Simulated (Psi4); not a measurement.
# C3H6 (propene): a chain of runs

Aim: a structure relaxation (PBEh-3c/def2-mSVP), then vibrational wavenumbers of C3H6 (propene). 

The results are computed with Psi4 1.11.

**Experimental background.**

From NIST CCCBDB, for the gas: dipole moment 0.36 D.

The runs below are set against these values where they give the same quantity.

## Step 1: The system as given

C3H6 has 9 atoms, charge 0, and is taken as a singlet. SMILES: `C=CC`. All atoms were displaced at random from a relaxed shape. The run starts from this shape.

Bond lengths: C1–C2 1.308 Å, C2–C3 1.579 Å, C1–H4 1.091 Å, C1–H5 1.063 Å, C2–H6 1.045 Å, C3–H7 1.186 Å, C3–H8 0.960 Å, C3–H9 1.161 Å. Some angles: C1–C2–C3 125.1°, C1–C2–H6 120.4°, C3–C2–H6 113.3°, C2–C1–H4 126.8°, C2–C1–H5 118.0°, C2–C3–H7 98.1°, C2–C3–H8 114.9°, C2–C3–H9 100.0°, H4–C1–H5 114.2°, H7–C3–H8 115.7°.

## Step 2: A structure relaxation at PBEh-3c/def2-mSVP (density fitting) (run 1)

File calc.inp:

```
memory 1600 mb

molecule {
  C     -1.113196     0.570271    -0.504507
  C      0.152881     0.248082    -0.442294
  C      0.840528    -0.504365     0.763887
  H     -1.908641     0.222107     0.156081
  H     -1.458673     1.073661    -1.374807
  H      0.837092     0.656853    -1.118310
  H      1.247848    -1.443770     0.165536
  H      1.501538     0.007330     1.236521
  H     -0.100366    -0.904306     1.314421
  units angstrom
  symmetry c1
}

set reference rks
set geom_maxiter 60

energy_value = opt('pbeh-3c')
```

On the command line:

```bash
$ psi4 -n 1 calc.inp calc.out
```

calc.out:

```text
[...]
  Running in c1 symmetry.
[...]
  Nuclear repulsion =   70.513779209212146
[...]
  Multiplicity = 1
[...]
  Nalpha       = 12
  Nbeta        = 12
[...]
    Number of basis functions: 57
[...]
   @DF-RKS iter   1:  -117.41487147418285   -4.80554e-01   1.01056e-02 ADIIS/DIIS
[...]
   @DF-RKS iter   7:  -117.63943326195340   -1.20792e-12   3.40058e-09 DIIS
[...]
    Orbital Energies [Eh]
    ---------------------
    Doubly Occupied:
       1A    -10.444791     2A    -10.430345     3A    -10.428415
       4A     -0.877830     5A     -0.767224     6A     -0.622903
       7A     -0.528056     8A     -0.479172     9A     -0.467991
      10A     -0.424076    11A     -0.396363    12A     -0.298636
[...]
  @DF-RKS Final Energy:  -117.63943326195340
   => Energetics <=
    Nuclear Repulsion Energy =             70.9810268836454270
    One-Electron Energy =                -297.2718732030185720
    Two-Electron Energy =                 119.4632260666803347
    DFT Exchange-Correlation Energy =     -10.8181278469802162
    Empirical Dispersion Energy =           0.0063148377196329
    VV10 Nonlocal Energy =                  0.0000000000000000
    Total Energy =                       -117.6394332619533998
[...]
 Multipole Moments:
 ------------------------------------------------------------------------------------
     Multipole            Electronic (a.u.)      Nuclear  (a.u.)        Total (a.u.)
 ------------------------------------------------------------------------------------
 L = 1.  Multiply by 2.5417464519 to convert [e a0] to [Debye]
 Dipole X            :         -0.4189147            0.5442756            0.1253608
 Dipole Y            :          0.6300221           -0.6854611           -0.0554390
 Dipole Z            :         -0.8343211            0.8874163            0.0530952
 Magnitude           :                                                    0.1469963
[...]
  -Total Gradient:
     Atom            X                  Y                   Z
    ------   -----------------  -----------------  -----------------
       1       -0.000010523417     0.000049405131    -0.000013952664
       2        0.000021813958    -0.000005023517    -0.000026587078
       3        0.000126648402     0.000115575383     0.000097552097
       4       -0.000008496252    -0.000002139776     0.000010116415
       5        0.000008336706    -0.000038334607     0.000004714833
       6       -0.000017460461     0.000005591767     0.000010584196
       7        0.000003948420    -0.000022289138    -0.000013197956
       8       -0.000110752433    -0.000096844786    -0.000070636799
       9       -0.000015841084    -0.000004598731    -0.000000074578
[...]
    Final optimized geometry and variables:
    Molecular point group: c1
    Full point group: C1
    Geometry (in Angstrom), charge = 0, multiplicity = 1:
    C           -1.071626494563     0.487810596356    -0.477624965663
    C            0.216726816382     0.201583100281    -0.346950053436
    C            0.806139465371    -0.627985043250     0.745073732026
    H           -1.810644790802     0.124985707264     0.226497769945
    H           -1.438183208404     1.095443813254    -1.293563407780
    H            0.915104630131     0.591312895970    -1.081475639660
    H            1.324385312321    -1.499942109541     0.340779090465
    H            1.545293831967    -0.061595320947     1.314772164397
    H            0.044623725205    -0.981387301455     1.439598227798
    Psi4 run time: 0:00:28.90
[...]
```

On the terminal:

```text
Optimizer: Optimization complete!
```

It took 30 s on 1 thread of Intel Xeon Platinum 8488C (Sapphire Rapids), shared host; peak memory 0.56 GiB.

The path in brief:

| step | energy from the first frame kept (eV) | largest force (eV/Å) |
| --- | --- | --- |
| 0 | 0.0000 | 11.7773 |
| 1 | -0.9349 | 2.8741 |
| 2 | -1.0610 | 0.4970 |
| 3 | -1.0697 | 0.1710 |
| 4 | -1.0702 | 0.0293 |
| 5 | -1.0702 | 0.0101 |

After the run. Bond lengths: C1–C2 1.326 Å, C2–C3 1.493 Å, C1–H4 1.083 Å, C1–H5 1.081 Å, C2–H6 1.086 Å, C3–H7 1.092 Å, C3–H8 1.092 Å, C3–H9 1.090 Å. Some angles: C1–C2–C3 125.1°, C1–C2–H6 118.7°, C3–C2–H6 116.1°, C2–C1–H4 121.8°, C2–C1–H5 121.7°, C2–C3–H7 111.1°, C2–C3–H8 111.1°, C2–C3–H9 111.8°, H4–C1–H5 116.6°, H7–C3–H8 106.6°.

## Step 3: Vibrational wavenumbers at PBEh-3c/def2-mSVP (density fitting) (run 2)

File job.inp:

```
memory 1.6 GB

molecule {
  0 1
  C     -1.102966     0.568118    -0.520733
  C      0.185388     0.281891    -0.390058
  C      0.774800    -0.547677     0.701966
  H     -1.841984     0.205293     0.183390
  H     -1.469522     1.175752    -1.336671
  H      0.883765     0.671621    -1.124584
  H      1.293046    -1.419634     0.297671
  H      1.513955     0.018712     1.271664
  H      0.013285    -0.901080     1.396490
}

set {
  t                          400.0
  rotational_symmetry_number 1
}

energy_value, wavefunction = freq('pbeh-3c', return_wfn=True)
print_variables()
```

On the command line:

```bash
$ psi4 -i job.inp -o job.out -n 1
```

job.out (excerpt; [...] marks lines left out):

```text
[...]
  Running in c1 symmetry.
[...]
  Nuclear repulsion =   70.981025028665542
[...]
  Multiplicity = 1
[...]
  Nalpha       = 12
  Nbeta        = 12
[...]
    Number of basis functions: 57
[...]
   @DF-RKS iter   1:  -117.44951945921395   -4.47599e-01   1.02823e-02 DIIS/ADIIS
[...]
   @DF-RKS iter  10:  -117.63943179450118   -5.25802e-12   9.28913e-09 DIIS
[...]
  @DF-RKS Final Energy:  -117.63943179450118
   => Energetics <=
    Nuclear Repulsion Energy =             70.9820379355678028
    One-Electron Energy =                -297.2737219732546237
    Two-Electron Energy =                 119.4641113965034975
    DFT Exchange-Correlation Energy =     -10.8181747593020994
    Empirical Dispersion Energy =           0.0063156059842459
    VV10 Nonlocal Energy =                  0.0000000000000000
    Total Energy =                       -117.6394317945011778
[...]
 Multipole Moments:
[...]
  -Total Gradient:
     Atom            X                  Y                   Z
    ------   -----------------  -----------------  -----------------
       1       -0.000011881031     0.000060858221    -0.000026394310
       2       -0.000110760477    -0.000080025054    -0.000007930728
       3       -0.000651271966    -0.000349280523     0.000233429705
       4       -0.000004836985    -0.000004354590     0.000007980841
       5        0.000007226654    -0.000032261166     0.000006874938
       6       -0.000005995444    -0.000004196628     0.000020086023
       7       -0.000054751790    -0.000063191136    -0.000011056442
       8        0.000313343855     0.000204277554     0.000348093719
       9        0.000516694954     0.000269503874    -0.000572596775
[...]
  ==> Harmonic Vibrational Analysis <==
[...]
  Freq [cm^-1]                 206.1876            436.0941            605.2864
[...]
  IR activ [km/mol]             0.6159              0.9675             15.0653
[...]
  Freq [cm^-1]                 960.8542            974.2361            979.4143
[...]
  IR activ [km/mol]             2.4884              5.1173             56.1951
[...]
  Freq [cm^-1]                1363.5955           1459.7695           1500.0591
[...]
  IR activ [km/mol]             0.0589              3.7650              1.2932
[...]
  Freq [cm^-1]                1532.0804           1546.8819           1790.0627
[...]
  Freq [cm^-1]                3109.7521           3176.9917           3203.8833
[...]
  Freq [cm^-1]                3226.5362           3236.6406           3322.4882
[...]
```

The script printed:

```text
Warning: used thermodynamics relations inappropriate for low-frequency modes: ['206.1876' '436.0941' '605.2864']
```

Run time: 4 min. Hardware: 1 thread of Intel Xeon Platinum 8488C (Sapphire Rapids), shared host; peak memory 0.54 GiB.

## Step 4: What came out

| quantity | value |
| --- | --- |
| run 1, PBEh-3c/def2-mSVP: total energy at the end | -117.63943 Eh |
| run 1, PBEh-3c/def2-mSVP: dipole moment | 0.37 D |
| run 1, PBEh-3c/def2-mSVP: HOMO energy | -8.13 eV |
| run 1, PBEh-3c/def2-mSVP: LUMO energy | 1.41 eV |
| run 1, PBEh-3c/def2-mSVP: HOMO–LUMO gap | 9.54 eV |
| run 2, PBEh-3c/def2-mSVP: lowest harmonic wavenumber | 206 cm⁻¹ |
| run 2, PBEh-3c/def2-mSVP: highest harmonic wavenumber | 3322 cm⁻¹ |
| run 2, PBEh-3c/def2-mSVP: zero-point energy | 215.5 kJ/mol |
| run 2, PBEh-3c/def2-mSVP: ideal-gas entropy at 400 K (symmetry number 1 as used) | 67.9 cal/(mol K) |

What this shows: The optimisation (run 1, PBEh-3c/def2-mSVP) took 6 steps and changed the energy by -1.070 eV. All 21 modes (run 2, PBEh-3c/def2-mSVP) are real, so the shape is a minimum at this level. Experiment gives 0.36 D for the dipole moment (NIST CCCBDB), so the computed value is 0.01 D (4 %) too high.
